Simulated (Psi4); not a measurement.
# HF/3-21G run of CH2ClF (chlorofluoromethane)

Aim: the vertical electron affinity of CH2ClF (chlorofluoromethane) at HF/3-21G, from 2 runs. 

Program for the calculation: Psi4 1.11.

1 further run of the same task is left out (set aside as unsound or not needed).

**What was measured.**

From NIST CCCBDB, for the gas: dipole moment 1.82 D.

The results are compared with them further down.

**1. The structure to begin with**

CH2ClF has 5 atoms, charge 0, and is taken as a singlet. As SMILES, `FCCl`. Geometry: relaxed at PBE0-D4/def2-TZVP.

Bond lengths: F1–C2 1.355 Å, C2–Cl3 1.766 Å, C2–H4 1.089 Å, C2–H5 1.089 Å. Angles: F1–C2–Cl3 110.5°, F1–C2–H4 109.3°, F1–C2–H5 109.3°, Cl3–C2–H4 107.8°, Cl3–C2–H5 107.8°, H4–C2–H5 112.3°.

**2. Energy and forces at HF/3-21G**

Input file calc.py:

```python
import psi4

psi4.set_memory('2200 MB')
psi4.set_num_threads(1)
psi4.core.set_output_file('run.log', False)

mol = psi4.geometry("""
0 1
F
C 1 1.354563
Cl 2 1.766415 1 110.48425
H 2 1.089325 1 109.25586 3 -118.39153
H 2 1.089323 4 112.30057 1 121.38929
units angstrom
symmetry c1
no_reorient
no_com
""")

psi4.set_options({
    'basis': '3-21G',
    'reference': 'rhf',
    'puream': True,
    'e_convergence': 1e-09,
    'd_convergence': 1e-08,
    'scf_type': 'pk',
})

e_tot, wfn = psi4.gradient("hf", return_wfn=True)
psi4.oeprop(wfn, "WIBERG_LOWDIN_INDICES", "MULLIKEN_CHARGES", "DIPOLE")
print('gradient / Eh bohr^-1')
print(e_tot.np.round(6))
print(f'energy = {wfn.energy():.10f} Eh')
```

The run is started by

```sh
$ python calc.py
```

run.log:

```text
[...]
  Running in c1 symmetry.
[...]
  Nuclear repulsion =  101.669878363896174
[...]
  Multiplicity = 1
[...]
  Nalpha       = 17
  Nbeta        = 17
[...]
    Number of basis functions: 35
[...]
   @RHF iter   1:  -594.94384949120922   -3.71226e-01   8.12706e-03 DIIS/ADIIS
[...]
   @RHF iter  10:  -594.98826145746182   -4.43379e-12   9.41209e-09 DIIS
[...]
    Orbital Energies [Eh]
    ---------------------
    Doubly Occupied:
       1A   -104.107439     2A    -26.176553     3A    -11.340592
       4A    -10.506677     5A     -7.970609     6A     -7.965760
       7A     -7.965654     8A     -1.622444     9A     -1.162540
      10A     -0.930395    11A     -0.749877    12A     -0.718742
      13A     -0.683137    14A     -0.578058    15A     -0.528942
      16A     -0.473234    17A     -0.457485
[...]
  @RHF Final Energy:  -594.98826145746182
   => Energetics <=
    Nuclear Repulsion Energy =            101.6698783638961743
    One-Electron Energy =               -1025.4400008270640683
    Two-Electron Energy =                 328.7818610057061051
    Total Energy =                       -594.9882614574618174
[...]
  -Total Gradient:
     Atom            X                  Y                   Z
    ------   -----------------  -----------------  -----------------
       1       -0.000000377988     0.002931330322     0.023601373054
       2        0.000001828170    -0.054690081352    -0.011477968112
       3       -0.000000144503     0.040922250128    -0.014529412149
       4       -0.011592744157     0.005418435139     0.001203000663
       5        0.011591438478     0.005418065760     0.001203006530
[...]
 Multipole Moments:
 ------------------------------------------------------------------------------------
     Multipole            Electronic (a.u.)      Nuclear  (a.u.)        Total (a.u.)
 ------------------------------------------------------------------------------------
 L = 1.  Multiply by 2.5417464519 to convert [e a0] to [Debye]
 Dipole X            :          0.0000051           -0.0000052           -0.0000001
 Dipole Y            :         -1.6235467            2.4451299            0.8215831
 Dipole Z            :         -0.8612094            1.3863250            0.5251156
 Magnitude           :                                                    0.9750616
[...]
  Mulliken Charges: (a.u.)
   Center  Symbol    Alpha    Beta     Spin     Total
       1     F     4.68865  4.68865  0.00000 -0.37730
       2     C     3.08066  3.08066  0.00000 -0.16132
       3    CL     8.49047  8.49047  0.00000  0.01906
       4     H     0.37011  0.37011  0.00000  0.25978
       5     H     0.37011  0.37011  0.00000  0.25978
   Total alpha = 17.00000, Total beta = 17.00000, Total charge =  0.00000
  Wiberg Bond Indices using Orthogonal Lowdin Orbitals:
[...]
```

On the terminal:

```text
gradient / Eh bohr^-1
[[-0.0000e+00  2.9310e-03  2.3601e-02]
 [ 2.0000e-06 -5.4690e-02 -1.1478e-02]
 [-0.0000e+00  4.0922e-02 -1.4529e-02]
 [-1.1593e-02  5.4180e-03  1.2030e-03]
 [ 1.1591e-02  5.4180e-03  1.2030e-03]]
energy = -594.9882614575 Eh
```

Run time: 1.2 s. Hardware: 1 thread of Intel Xeon 6975P-C (Granite Rapids), shared host; peak memory 0.18 GiB.

**3. The doublet anion: a single-point energy at UHF/3-21G**

Input file ch2clf.xyz:

```xyz
5
CH2ClF
F     -0.970450     0.560520     0.766500
C      0.083560     0.089320     0.058070
Cl    -0.422970    -1.232890    -0.998060
H      0.832130    -0.302600     0.745580
H      0.477720     0.885670    -0.572080
```

Input file job.py:

```python
import psi4

psi4.set_memory(2200000000)
psi4.set_num_threads(1)
psi4.core.set_output_file('ch2clf.out', False)

with open('ch2clf.xyz') as f:
    atoms = ''.join(f.readlines()[2:])
geom = psi4.geometry('-1 2\n' + atoms + 'symmetry c1\nno_reorient\nno_com')

psi4.set_options({
    'basis': '3-21G',
    'reference': 'uhf',
    'puream': True,
    'e_convergence': 1e-09,
    'd_convergence': 1e-08,
    'scf_type': 'pk',
    'maxiter': 100,
})

result, w = psi4.energy("hf", return_wfn=True)
psi4.oeprop(w, "MULLIKEN_CHARGES", "DIPOLE", "QUADRUPOLE", title="HF")
print('E =', round(result, 9))
for k, v in sorted(psi4.core.scalar_variables().items()):
    print(f'{k:45s} {v:18.10f}')
```

The run is started by

```sh
$ python job.py
```

ch2clf.out, shortened:

```text
[...]
  Running in c1 symmetry.
[...]
  Nuclear repulsion =  101.669889195457586
[...]
  Multiplicity = 2
[...]
  Nalpha       = 18
  Nbeta        = 17
[...]
    Number of basis functions: 35
[...]
   @UHF iter   1:  -594.78480817318109   -2.12184e-01   8.11567e-03 DIIS/ADIIS
[...]
   @UHF iter  15:  -594.82965068073793   -1.93268e-12   9.76456e-09 DIIS
[...]
   @S^2 Observed:                7.568802836E-01
[...]
  @UHF Final Energy:  -594.82965068073793
   => Energetics <=
    Nuclear Repulsion Energy =            101.6698891954575856
    One-Electron Energy =               -1035.3927479270885215
    Two-Electron Energy =                 338.8932080508930085
    Total Energy =                       -594.8296506807379274
  UHF NO Occupations:
  HONO-2 :   16  A 1.9992164
  HONO-1 :   17  A 1.9983783
[...]
 Multipole Moments:
 ------------------------------------------------------------------------------------
     Multipole            Electronic (a.u.)      Nuclear  (a.u.)        Total (a.u.)
 ------------------------------------------------------------------------------------
 L = 1.  Multiply by 2.5417464519 to convert [e a0] to [Debye]
 Dipole X            :         27.7877303          -26.6703284            1.1174019
 Dipole Y            :         29.4394120          -27.9593673            1.4800447
 Dipole Z            :         19.0746225          -18.0404594            1.0341630
 Magnitude           :                                                    2.1233493
 L = 2.  Multiply by 1.3450342976 to convert [e a0^2] to [Debye ang]
 Quadrupole XX       :        -66.6149850           44.5664275          -22.0485575
 Quadrupole XY       :        -16.4305953           14.9468873           -1.4837080
[...]
  Mulliken Charges: (a.u.)
   Center  Symbol    Alpha    Beta     Spin     Total
       1     F     4.72373  4.73830 -0.01457 -0.46203
       2     C     3.40186  2.74207  0.65980 -0.14393
       3    CL     8.95928  8.57147  0.38781 -0.53075
       4     H     0.45757  0.47408 -0.01652  0.06835
       5     H     0.45757  0.47408 -0.01652  0.06835
   Total alpha = 18.00000, Total beta = 17.00000, Total charge = -1.00000
```

Standard output:

```text
E = -594.829650681
CURRENT ENERGY                                   -594.8296506807
CURRENT REFERENCE ENERGY                         -594.8296506807
DD SOLVATION ENERGY                                 0.0000000000
HF KINETIC ENERGY                                 595.3538572902
HF POTENTIAL ENERGY                             -1190.1835079710
HF TOTAL ENERGY                                  -594.8296506807
HF VIRIAL RATIO                                     1.9991195041
NUCLEAR REPULSION ENERGY                          101.6698891955
ONE-ELECTRON ENERGY                             -1035.3927479271
PCM POLARIZATION ENERGY                             0.0000000000
PE ENERGY                                           0.0000000000
SCF ITERATION ENERGY                             -594.8296506807
SCF ITERATIONS                                     15.0000000000
SCF TOTAL ENERGY                                 -594.8296506807
TWO-ELECTRON ENERGY                               338.8932080509
```

It took 1.1 s on 1 thread of Intel Xeon 6975P-C (Granite Rapids), shared host; peak memory 0.18 GiB.

**4. Outcome**

Level: HF/3-21G.

| quantity | value |
| --- | --- |
| singlet CH2ClF: total energy | -594.98826 Eh |
| singlet CH2ClF: dipole moment | 2.48 D |
| singlet CH2ClF: HOMO energy | -12.45 eV |
| singlet CH2ClF: LUMO energy | 5.28 eV |
| singlet CH2ClF: HOMO–LUMO gap | 17.73 eV |
| singlet CH2ClF: largest force on an atom | 2.874 eV/Å |
| doublet anion: total energy | -594.82965 Eh |
| doublet anion: HOMO energy (highest over α and β) | 3.27 eV |
| doublet anion: LUMO energy (lowest over α and β) | 13.58 eV |
| doublet anion: ⟨S²⟩ | 0.757 |
| vertical electron affinity (to the doublet anion) | -4.316 eV |

What this shows: The anion lies 4.32 eV (100 kcal/mol) above the neutral: the electron isn't bound at this level, and such a value depends on the basis. Without diffuse functions anions come out too high. Hartree–Fock misses the correlation that binds many anions. The largest force (singlet CH2ClF) is 2.87 eV/Å: the shape isn't a stationary point for this species at this level. At HF/3-21G: The measured dipole moment is 1.82 D (NIST CCCBDB); the computed value is 0.66 D (36 %) too high. The HOMO (doublet anion) lies at positive energy, 3.27 eV: the electron is unbound at this level or held by a compact basis; values depend on the basis.
